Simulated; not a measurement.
**B₂Cl (quartet): wB97M-V, B2PLYP over vertical spin and charge gaps, def2-QZVPP**

How well do these functionals follow the top wave-function level for B₂Cl (quartet) over vertical spin and charge gaps?

Method: def2-QZVPP, all electrons in the functionals, frozen cores in the correlation of double hybrids and RPA; program: unnamed code, Gaussian basis.

The runs, in order: wB97M-V, B2PLYP, at charge 0, quartet; charge 0, doublet; charge 0, sextet; charge 1, triplet; charge 1, quintet.

## 1. The geometry

The geometry is a PBE0/def2-TZVP stationary point (not a proven minimum).

3 atoms, charge 0, spin multiplicity 4.

Atoms are counted from 1 here; the program's logs count them from 0.

Bond lengths: B1–B2 1.516 Å, B2–Cl3 1.683 Å. Angles: B1–B2–Cl3 180.0°.

No dispersion term is added; wB97M-V holds VV10 nonlocal correlation.

The geometry shown and the zero of energy belong to the point charge 0, quartet. The yardstick, UCCSD(T), and other wave-function levels (R restricted, U unrestricted, valence and pair active spaces) come from earlier runs.

## 2. wB97M-V, charge 0, quartet

in.yaml

```yaml
crystal:
  periodic: [false, false, false]
  atoms:
    - {symbol: B, position_ang: [0.000000, 0.000000, -1.572000]}
    - {symbol: B, position_ang: [0.000000, 0.000000, -0.055600]}
    - {symbol: Cl, position_ang: [0.000000, 0.000000, 1.627600]}
basis:
  gaussian: {orbitals: "def2-QZVPP.json"}
magnetization: {spin_polarized: true, initial_magnetization: 3}
hamiltonian: {xc: {name: wB97M-V}}
output: {orbitals: {seedname: orbitals}}
```

The run is started by

```
$ dft run in.yaml --threads 1 --pin off --events-out ev --progress --plain --max-ram 2393MiB
```

Log:

```text
Functional definition: wB97M-V
  name "wB97M-V"
  cite "Mardirossian & Head-Gordon, J. Chem. Phys. 144, 214110 (2016) doi:10.1063/1.4952647"
  cite "Becke, J. Chem. Phys. 107, 8554 (1997) doi:10.1063/1.475007"
  cite "Vydrov & Van Voorhis, J. Chem. Phys. 133, 244103 (2010) doi:10.1063/1.3521275"
  # Of w^i u^j: cxij and so on, Table III.
  parameter omega = 0.3/bohr
  parameter cx = 0.15
  parameter cx01 = 1.007
  parameter cx10 = 0.259
  parameter css00 = 0.443
  parameter css04 = -1.437
  parameter css10 = -4.535
  parameter css20 = -3.390
  parameter css43 = 4.278
  parameter cos00 = 1.000
  parameter cos10 = 1.358
  parameter cos20 = 2.924
  parameter cos21 = -8.812
  parameter cos60 = -1.390
  parameter cos61 = 9.142
  parameter b = 6.0
  parameter c = 0.01
  gx(w, u) = 1 - cx + cx01*u + cx10*w
  gss(w, u) = css00 + css04*u^4 + css10*w + css20*w^2 + css43*w^4*u^3
  gos(w, u) = cos00 + cos10*w + (cos20 + cos21*u)*w^2 + (cos60 + cos61*u)*w^6
  exchange = spin_sum(e_x_unif_sr(omega)*gx(b97_w, b97_u_x)) + cx*exact_x_sr(omega) + exact_x_lr(omega)
  correlation = spin_sum(e_c_pw_mod_same_spin*gss(b97_w, b97_u_same))
      + integral(e_c_pw_mod_opposite_spin*gos(b97_w_opposite, b97_u_opposite)) + vv10(b, c)
736 factors; their error is unknown
165 factors; integrals over basis functions are off by at most 3.0e-5 eV
mean field evaluation 1: about -13869.7808 eV, gradient 1.1e1 eV
mean field evaluation 2: about -13870.5619 eV, gradient 5.5e0 eV
mean field evaluation 4: about -13870.8178 eV, gradient 7.5e-1 eV
mean field evaluation 8: about -13870.8323 eV, gradient 4.2e-2 eV
mean field evaluation 16: about -13870.8386 eV, gradient 4.6e-5 eV
mean field -13870.83861608 eV, -509.7439171490 hartree, gradient 4.7e-5 eV, S^2 3.751480; 0 other end points of the search recorded, 0 dependent functions left out
reference -13870.83865780 eV, -509.7439186819 hartree; 15, 12 occupied and 169, 172 virtual orbitals, 736 factors
Total energy: -13870.83865780 eV, -509.7439186819 hartree
```

Wall time 14 s (1 thread of Arm Neoverse V2, shared host); peak memory 0.45 GiB.

From the report: ⟨S²⟩ of the determinant 3.751 (pure quartet: 3.75).

## 3. wB97M-V, charge 0, doublet

Edit in.yaml of step 2 so:

```diff
@@ -8,3 +8,3 @@
   gaussian: {orbitals: "def2-QZVPP.json"}
-magnetization: {spin_polarized: true, initial_magnetization: 3}
+magnetization: {spin_polarized: true, initial_magnetization: 1}
 hamiltonian: {xc: {name: wB97M-V}}
```

Launched as before.

Log:

```text
Functional definition: wB97M-V
  name "wB97M-V"
  cite "Mardirossian & Head-Gordon, J. Chem. Phys. 144, 214110 (2016) doi:10.1063/1.4952647"
  cite "Becke, J. Chem. Phys. 107, 8554 (1997) doi:10.1063/1.475007"
  cite "Vydrov & Van Voorhis, J. Chem. Phys. 133, 244103 (2010) doi:10.1063/1.3521275"
  # Of w^i u^j: cxij and so on, Table III.
  parameter omega = 0.3/bohr
  parameter cx = 0.15
  parameter cx01 = 1.007
  parameter cx10 = 0.259
  parameter css00 = 0.443
  parameter css04 = -1.437
  parameter css10 = -4.535
  parameter css20 = -3.390
  parameter css43 = 4.278
  parameter cos00 = 1.000
  parameter cos10 = 1.358
  parameter cos20 = 2.924
  parameter cos21 = -8.812
  parameter cos60 = -1.390
  parameter cos61 = 9.142
  parameter b = 6.0
  parameter c = 0.01
  gx(w, u) = 1 - cx + cx01*u + cx10*w
  gss(w, u) = css00 + css04*u^4 + css10*w + css20*w^2 + css43*w^4*u^3
  gos(w, u) = cos00 + cos10*w + (cos20 + cos21*u)*w^2 + (cos60 + cos61*u)*w^6
  exchange = spin_sum(e_x_unif_sr(omega)*gx(b97_w, b97_u_x)) + cx*exact_x_sr(omega) + exact_x_lr(omega)
  correlation = spin_sum(e_c_pw_mod_same_spin*gss(b97_w, b97_u_same))
      + integral(e_c_pw_mod_opposite_spin*gos(b97_w_opposite, b97_u_opposite)) + vv10(b, c)
736 factors; their error is unknown
165 factors; integrals over basis functions are off by at most 3.0e-5 eV
mean field evaluation 1: about -13868.7987 eV, gradient 9.7e0 eV
mean field evaluation 2: about -13869.4622 eV, gradient 4.2e0 eV
mean field evaluation 4: about -13869.6101 eV, gradient 6.7e-1 eV
mean field evaluation 8: about -13869.6199 eV, gradient 3.3e-2 eV
mean field evaluation 16: about -13869.6238 eV, gradient 1.6e-4 eV
mean field evaluation 32: about -13870.0445 eV, gradient 1.6e-2 eV
mean field evaluation 64: about -13869.6238 eV, gradient 6.0e-6 eV
mean field evaluation 96: about -13869.9315 eV, gradient 3.6e0 eV
mean field -13870.05615028 eV, -509.7151620609 hartree, gradient 8.3e-6 eV, S^2 1.752097; 8 other end points of the search recorded, 0 dependent functions left out
reference -13870.05619257 eV, -509.7151636152 hartree; 14, 13 occupied and 170, 171 virtual orbitals, 736 factors
Total energy: -13870.05619257 eV, -509.7151636152 hartree
```

Run time: 2.3 min. Hardware: 1 thread of Arm Neoverse V2, shared host; peak memory 0.61 GiB.

From the report: ⟨S²⟩ of the determinant 1.752 (pure doublet: 0.75). The determinant is far from a pure spin state, so its energy mixes those of several spin states (harmless only where they are near-degenerate, as at dissociation).

From charge 0, quartet: +0.782 eV.

## 4. wB97M-V, charge 0, sextet

Edit in.yaml of step 3 so:

```diff
@@ -8,3 +8,3 @@
   gaussian: {orbitals: "def2-QZVPP.json"}
-magnetization: {spin_polarized: true, initial_magnetization: 1}
+magnetization: {spin_polarized: true, initial_magnetization: 5}
 hamiltonian: {xc: {name: wB97M-V}}
```

Launched as before.

Log:

```text
Functional definition: wB97M-V
  name "wB97M-V"
  cite "Mardirossian & Head-Gordon, J. Chem. Phys. 144, 214110 (2016) doi:10.1063/1.4952647"
  cite "Becke, J. Chem. Phys. 107, 8554 (1997) doi:10.1063/1.475007"
  cite "Vydrov & Van Voorhis, J. Chem. Phys. 133, 244103 (2010) doi:10.1063/1.3521275"
  # Of w^i u^j: cxij and so on, Table III.
  parameter omega = 0.3/bohr
  parameter cx = 0.15
  parameter cx01 = 1.007
  parameter cx10 = 0.259
  parameter css00 = 0.443
  parameter css04 = -1.437
  parameter css10 = -4.535
  parameter css20 = -3.390
  parameter css43 = 4.278
  parameter cos00 = 1.000
  parameter cos10 = 1.358
  parameter cos20 = 2.924
  parameter cos21 = -8.812
  parameter cos60 = -1.390
  parameter cos61 = 9.142
  parameter b = 6.0
  parameter c = 0.01
  gx(w, u) = 1 - cx + cx01*u + cx10*w
  gss(w, u) = css00 + css04*u^4 + css10*w + css20*w^2 + css43*w^4*u^3
  gos(w, u) = cos00 + cos10*w + (cos20 + cos21*u)*w^2 + (cos60 + cos61*u)*w^6
  exchange = spin_sum(e_x_unif_sr(omega)*gx(b97_w, b97_u_x)) + cx*exact_x_sr(omega) + exact_x_lr(omega)
  correlation = spin_sum(e_c_pw_mod_same_spin*gss(b97_w, b97_u_same))
      + integral(e_c_pw_mod_opposite_spin*gos(b97_w_opposite, b97_u_opposite)) + vv10(b, c)
736 factors; their error is unknown
165 factors; integrals over basis functions are off by at most 3.0e-5 eV
mean field evaluation 1: about -13858.3194 eV, gradient 2.0e1 eV
mean field evaluation 2: about -13860.4393 eV, gradient 1.3e1 eV
mean field evaluation 4: about -13861.3112 eV, gradient 8.9e-1 eV
mean field evaluation 8: about -13861.3382 eV, gradient 1.1e-1 eV
mean field evaluation 16: about -13861.3450 eV, gradient 9.1e-4 eV
mean field evaluation 32: about -13861.5883 eV, gradient 1.4e-1 eV
mean field -13861.58897416 eV, -509.4039990778 hartree, gradient 4.5e-6 eV, S^2 8.754555; 4 other end points of the search recorded, 0 dependent functions left out
reference -13861.58901536 eV, -509.4040005919 hartree; 16, 11 occupied and 168, 173 virtual orbitals, 736 factors
Total energy: -13861.58901536 eV, -509.4040005919 hartree
```

It took 70 s on 1 thread of Arm Neoverse V2, shared host; peak memory 0.61 GiB.

From the report: ⟨S²⟩ of the determinant 8.755 (pure sextet: 8.75).

From charge 0, quartet: +9.250 eV.

## 5. wB97M-V, charge 1, triplet

Edit in.yaml of step 4 so:

```diff
@@ -8,3 +8,4 @@
   gaussian: {orbitals: "def2-QZVPP.json"}
-magnetization: {spin_polarized: true, initial_magnetization: 5}
+total_charge: 1
+magnetization: {spin_polarized: true, initial_magnetization: 2}
 hamiltonian: {xc: {name: wB97M-V}}
```

The command is unchanged.

Log:

```text
Functional definition: wB97M-V
  name "wB97M-V"
  cite "Mardirossian & Head-Gordon, J. Chem. Phys. 144, 214110 (2016) doi:10.1063/1.4952647"
  cite "Becke, J. Chem. Phys. 107, 8554 (1997) doi:10.1063/1.475007"
  cite "Vydrov & Van Voorhis, J. Chem. Phys. 133, 244103 (2010) doi:10.1063/1.3521275"
  # Of w^i u^j: cxij and so on, Table III.
  parameter omega = 0.3/bohr
  parameter cx = 0.15
  parameter cx01 = 1.007
  parameter cx10 = 0.259
  parameter css00 = 0.443
  parameter css04 = -1.437
  parameter css10 = -4.535
  parameter css20 = -3.390
  parameter css43 = 4.278
  parameter cos00 = 1.000
  parameter cos10 = 1.358
  parameter cos20 = 2.924
  parameter cos21 = -8.812
  parameter cos60 = -1.390
  parameter cos61 = 9.142
  parameter b = 6.0
  parameter c = 0.01
  gx(w, u) = 1 - cx + cx01*u + cx10*w
  gss(w, u) = css00 + css04*u^4 + css10*w + css20*w^2 + css43*w^4*u^3
  gos(w, u) = cos00 + cos10*w + (cos20 + cos21*u)*w^2 + (cos60 + cos61*u)*w^6
  exchange = spin_sum(e_x_unif_sr(omega)*gx(b97_w, b97_u_x)) + cx*exact_x_sr(omega) + exact_x_lr(omega)
  correlation = spin_sum(e_c_pw_mod_same_spin*gss(b97_w, b97_u_same))
      + integral(e_c_pw_mod_opposite_spin*gos(b97_w_opposite, b97_u_opposite)) + vv10(b, c)
736 factors; their error is unknown
165 factors; integrals over basis functions are off by at most 3.0e-5 eV
mean field evaluation 1: about -13859.3745 eV, gradient 1.9e1 eV
mean field evaluation 2: about -13860.9367 eV, gradient 1.5e1 eV
mean field evaluation 4: about -13861.8377 eV, gradient 1.4e0 eV
mean field evaluation 8: about -13861.8640 eV, gradient 5.0e-2 eV
mean field evaluation 16: about -13861.8686 eV, gradient 4.3e-4 eV
mean field -13861.86855415 eV, -509.4142734529 hartree, gradient 8.7e-5 eV, S^2 2.002332; 1 other end points of the search recorded, 0 dependent functions left out
reference -13861.86859898 eV, -509.4142751004 hartree; 14, 12 occupied and 170, 172 virtual orbitals, 736 factors
Total energy: -13861.86859898 eV, -509.4142751004 hartree
```

It took 18 s on 1 thread of Arm Neoverse V2, shared host; peak memory 0.44 GiB.

From the report: ⟨S²⟩ of the determinant 2.002 (pure triplet: 2.00).

From charge 0, quartet: +8.970 eV.

## 6. wB97M-V, charge 1, quintet

Edit in.yaml of step 5 so:

```diff
@@ -9,3 +9,3 @@
 total_charge: 1
-magnetization: {spin_polarized: true, initial_magnetization: 2}
+magnetization: {spin_polarized: true, initial_magnetization: 4}
 hamiltonian: {xc: {name: wB97M-V}}
```

Same command.

Log:

```text
Functional definition: wB97M-V
  name "wB97M-V"
  cite "Mardirossian & Head-Gordon, J. Chem. Phys. 144, 214110 (2016) doi:10.1063/1.4952647"
  cite "Becke, J. Chem. Phys. 107, 8554 (1997) doi:10.1063/1.475007"
  cite "Vydrov & Van Voorhis, J. Chem. Phys. 133, 244103 (2010) doi:10.1063/1.3521275"
  # Of w^i u^j: cxij and so on, Table III.
  parameter omega = 0.3/bohr
  parameter cx = 0.15
  parameter cx01 = 1.007
  parameter cx10 = 0.259
  parameter css00 = 0.443
  parameter css04 = -1.437
  parameter css10 = -4.535
  parameter css20 = -3.390
  parameter css43 = 4.278
  parameter cos00 = 1.000
  parameter cos10 = 1.358
  parameter cos20 = 2.924
  parameter cos21 = -8.812
  parameter cos60 = -1.390
  parameter cos61 = 9.142
  parameter b = 6.0
  parameter c = 0.01
  gx(w, u) = 1 - cx + cx01*u + cx10*w
  gss(w, u) = css00 + css04*u^4 + css10*w + css20*w^2 + css43*w^4*u^3
  gos(w, u) = cos00 + cos10*w + (cos20 + cos21*u)*w^2 + (cos60 + cos61*u)*w^6
  exchange = spin_sum(e_x_unif_sr(omega)*gx(b97_w, b97_u_x)) + cx*exact_x_sr(omega) + exact_x_lr(omega)
  correlation = spin_sum(e_c_pw_mod_same_spin*gss(b97_w, b97_u_same))
      + integral(e_c_pw_mod_opposite_spin*gos(b97_w_opposite, b97_u_opposite)) + vv10(b, c)
736 factors; their error is unknown
165 factors; integrals over basis functions are off by at most 3.0e-5 eV
mean field evaluation 1: about -13855.7792 eV, gradient 1.7e1 eV
mean field evaluation 2: about -13857.0892 eV, gradient 9.0e0 eV
mean field evaluation 4: about -13857.5894 eV, gradient 7.2e-1 eV
mean field evaluation 8: about -13857.6074 eV, gradient 1.5e-1 eV
mean field evaluation 16: about -13857.6075 eV, gradient 3.8e-4 eV
mean field -13857.60751877 eV, -509.2576832909 hartree, gradient 4.6e-5 eV, S^2 6.003726; 0 other end points of the search recorded, 0 dependent functions left out
reference -13857.60756476 eV, -509.2576849812 hartree; 15, 11 occupied and 169, 173 virtual orbitals, 736 factors
Total energy: -13857.60756476 eV, -509.2576849812 hartree
```

Wall time 17 s (1 thread of Arm Neoverse V2, shared host); peak memory 0.44 GiB.

From the report: ⟨S²⟩ of the determinant 6.004 (pure quintet: 6.00).

From charge 0, quartet: +13.231 eV.

[end of part 1 of 2]
